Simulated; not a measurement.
## Data sheet: Cu₃Au (DFT)

Cu₃Au:
```cif
data_AuCu3
_chemical_formula_sum 'Cu3 Au1'
_space_group_name_H-M_alt 'P 1'
_space_group_IT_number 1
_cell_length_a 3.78084
_cell_length_b 3.78084
_cell_length_c 3.78084
_cell_angle_alpha 90.000
_cell_angle_beta 90.000
_cell_angle_gamma 90.000
loop_
_space_group_symop_operation_xyz
  'x, y, z'
loop_
_atom_site_label
_atom_site_type_symbol
_atom_site_fract_x
_atom_site_fract_y
_atom_site_fract_z
_atom_site_occupancy
Cu1 Cu 0.00000 0.50000 0.50000 1
Cu2 Cu 0.50000 0.50000 0.00000 1
Cu3 Cu 0.50000 0.00000 0.50000 1
Au1 Au 0.00000 0.00000 0.00000 1
```

Space group Pm-3m (No. 221), Cu3Au type; conventional cell a = 3.7808 Å, b = 3.7808 Å, c = 3.7808 Å, α = 90.00°, β = 90.00°, γ = 90.00°.

Method: plane-wave PAW PBE. The cell and atoms are relaxed at this level. Other levels are named where they apply.

### Cell and energy

```
Property                                                       Result
-----------------------------------------------------  --------------
Volume per atom                                              13.51 Å³
Density                                                   11.91 g/cm³
Formation energy from the elements (no fitted shifts)  -0.043 eV/atom
```

### Electronic structure

```
Item                                                                         Value
------------------------------------  --------------------------------------------
Electronic character                                             metallic (no gap)
Density of states at the Fermi level  0.26 states/eV per atom (mean over ±0.08 eV)
Gap with spin–orbit coupling                                       none (metallic)
```

### Mechanics

```
Property                                                                       Value
--------------------------------------------  --------------------------------------
Bulk modulus (Birch–Murnaghan fit)                                           141 GPa
Pressure derivative B′                                                           5.3
Elastic constants (relaxed ions, GPa)               C11 = 180, C12 = 123, C44 = 64.5
Mechanical stability                          stable (all eigenvalues of C positive)
Hill bulk and shear moduli                                          142 and 46.5 GPa
Young's modulus                                                              126 GPa
Poisson's ratio                                                                 0.35
Debye temperature from the elastic constants                                   278 K
```

### Phonons

```
Property                                       Result
-----------------------------  ----------------------
Highest zone-centre frequency               205 cm^-1
Zone-centre stability          no imaginary mode at Γ
```

### Charges

```
Quantity                      Value
-------------  --------------------
Bader charges  Cu +0.18, Au -0.53 e
```

Measured values beside these (the calculation is for a static lattice, so differences also hold thermal and zero-point effects unless the basis says static lattice):

| quantity | measured | PBE | basis and source |
|---|---|---|---|
| a (Å) | 3.750 | 3.781 | temperature not stated; as given in Niraj K. Nepal, Santosh Adhikari, Jefferson E. Bates et al., Physical review. B. (2019), arXiv:1905.09348 |
| ΔH_f (eV/atom) | -0.07 | -0.04 | room temperature; 320 K; as given in Niraj K. Nepal, Santosh Adhikari, Jefferson E. Bates et al., Physical review. B. (2019), arXiv:1905.09348 |

Symmetry was held in the PBE relaxation. No spin polarisation was allowed. As this level gives no gap, shear constants depend on the k-mesh and smearing (Fermi–Dirac, 0.1 eV here). As this level gives no gap, phonon frequencies hold no LO–TO term and depend on the k-mesh and smearing (Fermi–Dirac, 0.1 eV here). The references are the lowest solids computed at this level, not always the standard phases. Spin–orbit coupling is left out wherever it is not named.

Potentials: the later of the program's two PAW sets.
